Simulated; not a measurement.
# AlH (triplet): one geometry, many settings at distance Al1–H2 = 2.165 Å

Aim: run AlH (triplet) at one geometry under a spread of methods and options, and see what each costs and gives.

The runs use an electronic-structure code, Gaussian basis; the settings change from run to run.

17 further runs of the same task are left out: 4 for a known fault of the program, 10 that didn't finish, 3 set aside as unsound or not needed.

**1. The system**

The geometry derives from a PBE0/def2-TZVP stationary point (not a proven minimum). One bond is set to the value named and the two fragments are kept rigid.

2 atoms, charge 0, spin multiplicity 3.

Atoms are counted from 1 here; the program's logs count them from 0.

No contacts short enough for the rule that draws bonds.

**2. HF/6-31G**

The input, in.yaml:

```yaml
crystal:
  periodic: [false, false, false]
  atoms:
    - {symbol: Al, position_ang: [0.000000, 0.000000, 0.000000]}
    - {symbol: H, position_ang: [0.000000, 0.000000, 2.165000]}
basis:
  gaussian: {orbitals: 6-31G}
magnetization: {spin_polarized: false, initial_magnetization: 2}
hamiltonian: {xc: hf}
output: {forces: true, orbitals: {seedname: orbitals}}
```

Run with:

```bash
$ dft run in.yaml --threads 1 --pin off --events-out ev --progress --plain --max-ram 2393MiB
```

The program printed:

```text
Functional definition: HF
  name "HF"
  cite "Fock, Z. Phys. 61, 126 (1930) doi:10.1007/BF01340294"
  parent pbe
  exchange = exact_x
  correlation = 0
170 factors; integrals over basis functions are off by at most 1.3e-4 eV
mean field evaluation 1: about -6594.3442 eV, gradient 3.6e0 eV
mean field evaluation 2: about -6594.3449 eV, gradient 3.6e0 eV
mean field evaluation 4: about -6594.6465 eV, gradient 5.6e-1 eV
mean field evaluation 8: about -6594.6791 eV, gradient 3.9e-1 eV
mean field evaluation 16: about -6594.6941 eV, gradient 1.2e-5 eV
mean field -6594.69406025 eV, -242.3505366701 hartree, gradient 1.3e-5 eV, S^2 2.000000; 0 other end points of the search recorded, 0 dependent functions left out
the calculation of the forces begins
reference -6594.69406025 eV, -242.3505366701 hartree; 8, 6 occupied and 7, 9 virtual orbitals, 170 factors
Total energy: -6594.69406025 eV, -242.3505366701 hartree
Atom 0 at     0.000000     0.000000     0.000000 Å, force     0.000000     0.000000     0.209097 eV/Å
Atom 1 at     0.000000     0.000000     2.165000 Å, force     0.000000    -0.000000    -0.209097 eV/Å
Dipole moment:     0.000000    -0.000000    -0.021362 e Å
```

Wall time 0.12 s (1 thread of Arm Neoverse V1, shared host).

**3. NEVPT4(SD)(4,5)/STO-3G**

The input, in.yaml:

```yaml
crystal:
  periodic: [false, false, false]
  atoms:
    - {symbol: Al, position_ang: [0.000000, 0.000000, 0.000000]}
    - {symbol: H, position_ang: [0.000000, 0.000000, 2.165000]}
basis:
  gaussian: {orbitals: STO-3G}
magnetization: {spin_polarized: false, initial_magnetization: 2}
hamiltonian: {pseudopotentials: {relativity: none}}
correlation: {method: fic_nevpt4_sd, electrons: valence, active_space: {window: {electrons: 4, orbitals: 5}}}
```

Same command.

The program printed:

```text
Functional definition: HF
  name "HF"
  cite "Fock, Z. Phys. 61, 126 (1930) doi:10.1007/BF01340294"
  parent pbe
  exchange = exact_x
  correlation = 0
102 factors; integrals over basis functions are off by at most 5.9e-6 eV
mean field evaluation 1: about -6512.3764 eV, gradient 1.4e0 eV
mean field evaluation 2: about -6512.3821 eV, gradient 1.4e0 eV
mean field evaluation 4: about -6512.5094 eV, gradient 7.0e-1 eV
mean field evaluation 8: about -6512.5347 eV, gradient 1.8e-5 eV
mean field evaluation 16: about -6512.5347 eV, gradient 8.7e-7 eV
mean field -6512.53469653 eV, -239.3312357429 hartree, gradient 2.3e-6 eV, S^2 2.000000; 4 other end points of the search recorded, 0 dependent functions left out
reference -6512.53469653 eV, -239.3312357429 hartree; 8, 6 occupied and 2, 4 virtual orbitals, 102 factors
state -6513.49429432 eV, -239.3665003113 hartree
state -6513.49429432 eV, -239.3665003113 hartree; corrected -6513.49429432 eV, -239.3665003113 hartree
Total energy: -6513.49429432 eV, -239.3665003113 hartree
```

Wall time 0.24 s (1 thread of Arm Neoverse V1, shared host).

From the report: 24 determinants; active occupations 1.92, 1.00, 1.00, 0.06, 0.03.

**4. BCCD(T) on UHF/aug-cc-pVDZ**

The input, in.yaml:

```yaml
crystal:
  periodic: [false, false, false]
  atoms:
    - {symbol: Al, position_ang: [0.000000, 0.000000, 0.000000]}
    - {symbol: H, position_ang: [0.000000, 0.000000, 2.165000]}
basis:
  gaussian: {orbitals: aug-cc-pVDZ}
magnetization: {spin_polarized: true, initial_magnetization: 2}
correlation: {method: bccd_t, electrons: outside_noble_gas, diis_vectors: 12}
scf: {omitted_lower_state_checks: [cluster_reference]}
output: {forces: true}
```

The command is unchanged.

The program printed, shortened:

```text
Functional definition: HF
  name "HF"
  cite "Fock, Z. Phys. 61, 126 (1930) doi:10.1007/BF01340294"
  parent pbe
[...]
356 factors; integrals over basis functions are off by at most 6.1e-4 eV
[...]
mean field -6595.58237504 eV, -242.3831816364 hartree, gradient 8.2e-6 eV, S^2 2.096328; 4 other end points of the search recorded, 0 dependent functions left out
5 core orbitals not correlated: weight in the atoms' cores, before any rotation towards them, 1.000 or more for the frozen orbitals, at most 0.000 for the correlated occupied ones
reference -6595.58237504 eV, -242.3831816364 hartree; 3, 1 occupied and 28, 30 virtual orbitals, 356 factors
second order -0.91327845 eV of doubles, -0.00000000 eV of singles
cycle   1  -1.22044947 eV  change   -3.1e-1 eV  update   6.9e-2
[...]
cycle  15  -1.47884057 eV  change   -1.9e-7 eV  update   3.1e-7
perturbative correction -0.04330565 eV, -0.0015914533 hartree
[...]
Total energy: -6597.10452126 eV, -242.4391194781 hartree
Atom 0 at     0.000000     0.000000     0.000000 Å, force    -0.000000     0.000000     1.290633 eV/Å
Atom 1 at     0.000000     0.000000     2.165000 Å, force    -0.000000     0.000000    -1.290633 eV/Å
Dipole moment:    -0.000000    -0.000000    -0.127076 e Å
Checks for a lower state left out: cluster_reference
```

Run time: 1.3 s. Hardware: 1 thread of Arm Neoverse V1, shared host.

From the report: ⟨S²⟩ of the determinant 2.096 (pure triplet: 2.00); correlation -1.5221 eV; largest double amplitude 0.09.

**5. CASCI(2,8)/6-31++G****

The input, in.yaml:

```yaml
crystal:
  periodic: [false, false, false]
  atoms:
    - {symbol: Al, position_ang: [0.000000, 0.000000, 0.000000]}
    - {symbol: H, position_ang: [0.000000, 0.000000, 2.165000]}
basis:
  gaussian: {orbitals: "6-31++G**"}
magnetization: {spin_polarized: false, initial_magnetization: 2}
correlation: {active_space: {window: {electrons: 2, orbitals: 8}, fixed_orbitals: true}}
```

Same command.

The program printed:

```text
Functional definition: HF
  name "HF"
  cite "Fock, Z. Phys. 61, 126 (1930) doi:10.1007/BF01340294"
  parent pbe
  exchange = exact_x
  correlation = 0
236 factors; integrals over basis functions are off by at most 1.3e-3 eV
mean field evaluation 1: about -6594.2447 eV, gradient 4.0e0 eV
mean field evaluation 2: about -6594.2460 eV, gradient 4.0e0 eV
mean field evaluation 4: about -6594.7587 eV, gradient 5.8e-1 eV
mean field evaluation 8: about -6594.7729 eV, gradient 3.0e-1 eV
mean field evaluation 16: about -6594.7889 eV, gradient 1.4e-4 eV
mean field evaluation 32: about -6594.6576 eV, gradient 1.2e0 eV
mean field -6594.78886498 eV, -242.3540206797 hartree, gradient 1.3e-6 eV, S^2 2.000000; 4 other end points of the search recorded, 0 dependent functions left out
reference -6594.78886498 eV, -242.3540206797 hartree; 8, 6 occupied and 21, 23 virtual orbitals, 236 factors
state -6594.79032821 eV, -242.3540744523 hartree
Total energy: -6594.79032821 eV, -242.3540744523 hartree
```

Run time: 0.15 s. Hardware: 1 thread of Arm Neoverse V1, shared host.

From the report: 16 determinants; active occupations 1.00, 1.00, 0.00, 0.00, 0.00, 0.00, 0.00, 0.00.

**6. BCCD(T) on UHF/6-31++G****

The input, in.yaml:

```yaml
crystal:
  periodic: [false, false, false]
  atoms:
    - {symbol: Al, position_ang: [0.000000, 0.000000, 0.000000]}
    - {symbol: H, position_ang: [0.000000, 0.000000, 2.165000]}
basis:
  gaussian: {orbitals: "6-31++G**"}
magnetization: {spin_polarized: true, initial_magnetization: 2}
correlation: {method: bccd_t, electrons: all}
accuracy: high
scf: {lower_state_search: off}
```

Launched as before.

The program printed, shortened:

```text
Functional definition: HF
  name "HF"
  cite "Fock, Z. Phys. 61, 126 (1930) doi:10.1007/BF01340294"
  parent pbe
[...]
442 factors; integrals over basis functions are off by at most 3.7e-9 eV
[...]
mean field -6595.10537059 eV, -242.3656520461 hartree, gradient 2.1e-8 eV, S^2 2.089222; 0 other end points of the search recorded, 0 dependent functions left out
reference -6595.10537059 eV, -242.3656520461 hartree; 8, 6 occupied and 21, 23 virtual orbitals, 442 factors
second order -1.07811815 eV of doubles, -0.00000000 eV of singles
cycle   1  -1.33150307 eV  change   -2.5e-1 eV  update   6.2e-2
[...]
cycle  24  -1.56269725 eV  change   6.3e-10 eV  update   1.3e-9
perturbative correction -0.03939279 eV, -0.0014476584 hartree
Total energy: -6596.70746063 eV, -242.4245277692 hartree
Checks for a lower state left out: stability, starts, cluster_reference, orbital_swaps, neighbouring_geometries, increment
```

Wall time 1.2 s (1 thread of Arm Neoverse V1, shared host).

From the report: ⟨S²⟩ of the determinant 2.089 (pure triplet: 2.00); correlation -1.6021 eV; largest double amplitude 0.09.

**7. CASSCF(2,4)/def2-mTZVP**

The input, in.yaml:

```yaml
crystal:
  periodic: [false, false, false]
  atoms:
    - {symbol: Al, position_ang: [0.000000, 0.000000, 0.000000]}
    - {symbol: H, position_ang: [0.000000, 0.000000, 2.165000]}
basis:
  gaussian: {orbitals: def2-mTZVP, fitting: {mean_field: def2-universal-jkfit}}
magnetization: {spin_polarized: false, initial_magnetization: 2}
correlation: {active_space: {window: {electrons: 2, orbitals: 4}}}
```

Same command.

The program printed:

```text
Functional definition: HF
  name "HF"
  cite "Fock, Z. Phys. 61, 126 (1930) doi:10.1007/BF01340294"
  parent pbe
  exchange = exact_x
  correlation = 0
146 factors; integrals over basis functions are off by at most 9.9e-1 eV
mean field evaluation 1: about -6594.8245 eV, gradient 3.9e0 eV
mean field evaluation 2: about -6595.1154 eV, gradient 1.3e0 eV
mean field evaluation 4: about -6595.1525 eV, gradient 4.4e-1 eV
mean field evaluation 8: about -6595.1465 eV, gradient 4.1e-1 eV
mean field evaluation 16: about -6595.1959 eV, gradient 2.0e-1 eV
mean field -6595.19623227 eV, -242.3689911515 hartree, gradient 3.0e-6 eV, S^2 2.000000; 2 other end points of the search recorded, 0 dependent functions left out
reference -6595.19623227 eV, -242.3689911515 hartree; 8, 6 occupied and 17, 19 virtual orbitals, 146 factors
state -6595.21130346 eV, -242.3695450073 hartree
Total energy: -6595.21130346 eV, -242.3695450073 hartree
```

Run time: 0.21 s. Hardware: 1 thread of Arm Neoverse V1, shared host.

From the report: 16 determinants; active occupations 1.00, 1.00, 0.00, 0.00.

**8. NEVPT2(4,6)/def2-SVP**

The input, in.yaml:

```yaml
crystal:
  periodic: [false, false, false]
  atoms:
    - {symbol: Al, position_ang: [0.000000, 0.000000, 0.000000]}
    - {symbol: H, position_ang: [0.000000, 0.000000, 2.165000]}
basis:
  gaussian: {orbitals: def2-SVP}
magnetization: {spin_polarized: false, initial_magnetization: 2}
correlation: {method: sc_nevpt2, electrons: valence, active_space: {window: {electrons: 4, orbitals: 6}}}
```

Same command.

The program printed:

```text
Functional definition: HF
  name "HF"
  cite "Fock, Z. Phys. 61, 126 (1930) doi:10.1007/BF01340294"
  parent pbe
  exchange = exact_x
  correlation = 0
209 factors; integrals over basis functions are off by at most 1.5e-3 eV
mean field evaluation 1: about -6592.6906 eV, gradient 3.8e0 eV
mean field evaluation 2: about -6592.6916 eV, gradient 3.8e0 eV
mean field evaluation 4: about -6592.9261 eV, gradient 3.2e-1 eV
mean field evaluation 8: about -6592.9006 eV, gradient 5.2e-1 eV
mean field evaluation 16: about -6592.9595 eV, gradient 9.1e-7 eV
mean field -6592.95949879 eV, -242.2867927122 hartree, gradient 6.1e-6 eV, S^2 2.000000; 2 other end points of the search recorded, 0 dependent functions left out
reference -6592.95949879 eV, -242.2867927122 hartree; 8, 6 occupied and 15, 17 virtual orbitals, 209 factors
state -6594.05652224 eV, -242.3271075804 hartree
state -6594.05652224 eV, -242.3271075804 hartree; corrected -6594.48072106 eV, -242.3426965993 hartree
Total energy: -6594.48072106 eV, -242.3426965993 hartree
```

Wall time 1.1 s (1 thread of Arm Neoverse V1, shared host).

From the report: 125 determinants; active occupations 1.91, 1.00, 0.99, 0.07, 0.03, 0.01.

**9. CCSD(T) on ROHF/aug-cc-pVDZ**

The input, in.yaml:

```yaml
crystal:
  periodic: [false, false, false]
  atoms:
    - {symbol: Al, position_ang: [0.000000, 0.000000, 0.000000]}
    - {symbol: H, position_ang: [0.000000, 0.000000, 2.165000]}
basis:
  gaussian: {orbitals: aug-cc-pVDZ}
magnetization: {spin_polarized: false, initial_magnetization: 2}
correlation: {method: ccsd_t, electrons: all}
scf: {omitted_lower_state_checks: [cluster_reference]}
```

Same command.

The program printed, shortened:

```text
Functional definition: HF
  name "HF"
  cite "Fock, Z. Phys. 61, 126 (1930) doi:10.1007/BF01340294"
  parent pbe
[...]
356 factors; integrals over basis functions are off by at most 6.1e-4 eV
[...]
mean field -6595.23216241 eV, -242.3703115598 hartree, gradient 6.1e-7 eV, S^2 2.000000; 10 other end points of the search recorded, 0 dependent functions left out
reference -6595.23216241 eV, -242.3703115598 hartree; 8, 6 occupied and 28, 30 virtual orbitals, 356 factors
second order -1.22726890 eV of doubles, -0.12997048 eV of singles
cycle   1  -1.69092930 eV  change   -3.3e-1 eV  update   7.5e-2
[...]
cycle  11  -1.95766055 eV  change   -5.1e-6 eV  update   8.8e-6
perturbative correction -0.04715790 eV, -0.0017330208 hartree
Total energy: -6597.23698086 eV, -242.4439872788 hartree
Checks for a lower state left out: cluster_reference
```

Wall time 1 s (1 thread of Arm Neoverse V1, shared host).

From the report: correlation -2.0048 eV; T1 0.043; largest double amplitude 0.09.

**10. MP2 on UHF/STO-3G**

The input, in.yaml:

```yaml
crystal:
  periodic: [false, false, false]
  atoms:
    - {symbol: Al, position_ang: [0.000000, 0.000000, 0.000000]}
    - {symbol: H, position_ang: [0.000000, 0.000000, 2.165000]}
basis:
  gaussian: {orbitals: STO-3G}
magnetization: {spin_polarized: true, initial_magnetization: 2}
correlation: {method: mp2, electrons: valence}
scf: {lower_state_search: full}
```

The command is unchanged.

The program printed, shortened:

```text
Functional definition: HF
  name "HF"
  cite "Fock, Z. Phys. 61, 126 (1930) doi:10.1007/BF01340294"
  parent pbe
[...]
102 factors; integrals over basis functions are off by at most 5.9e-6 eV
[...]
mean field -6512.72394837 eV, -239.3381906198 hartree, gradient 1.4e-6 eV, S^2 2.061882; 7 other end points of the search recorded, 0 dependent functions left out
5 core orbitals not correlated: weight in the atoms' cores, before any rotation towards them, 1.000 or more for the frozen orbitals, at most 0.000 for the correlated occupied ones
reference -6512.72394837 eV, -239.3381906198 hartree; 3, 1 occupied and 2, 4 virtual orbitals, 102 factors
second order -0.33171261 eV of doubles, -0.00000000 eV of singles
Total energy: -6513.05566098 eV, -239.3503808335 hartree
```

Wall time 0.09 s (1 thread of Arm Neoverse V1, shared host).

From the report: ⟨S²⟩ of the determinant 2.062 (pure triplet: 2.00).

**11. All runs side by side**

```
                      level         correlated  functions  energy (eV)    time
                   HF/6-31G                            15   -6594.6941  0.12 s
     NEVPT4(SD)(4,5)/STO-3G            valence         10   -6513.4943  0.24 s
 BCCD(T) on UHF/aug-cc-pVDZ  outside noble gas         36   -6597.1045   1.3 s
       CASCI(2,8)/6-31++G**                            29   -6594.7903  0.15 s
   BCCD(T) on UHF/6-31++G**                all         29   -6596.7075   1.2 s
     CASSCF(2,4)/def2-mTZVP                            25   -6595.2113  0.21 s
       NEVPT2(4,6)/def2-SVP            valence         23   -6594.4807   1.1 s
CCSD(T) on ROHF/aug-cc-pVDZ                all         36   -6597.2370     1 s
          MP2 on UHF/STO-3G            valence         10   -6513.0557  0.09 s
```

**12. Summary of results**

| quantity | value |
| --- | --- |
| runs | 9 |
| quickest | MP2 on UHF/STO-3G, 0.09 s |
| slowest | BCCD(T) on UHF/aug-cc-pVDZ, 1.3 s |

Total energies in different bases, with other cores or another treatment of relativity can't be set against each other. BCCD(T) on UHF/aug-cc-pVDZ took 14 times as long as MP2 on UHF/STO-3G; the jobs differ in more than the method.
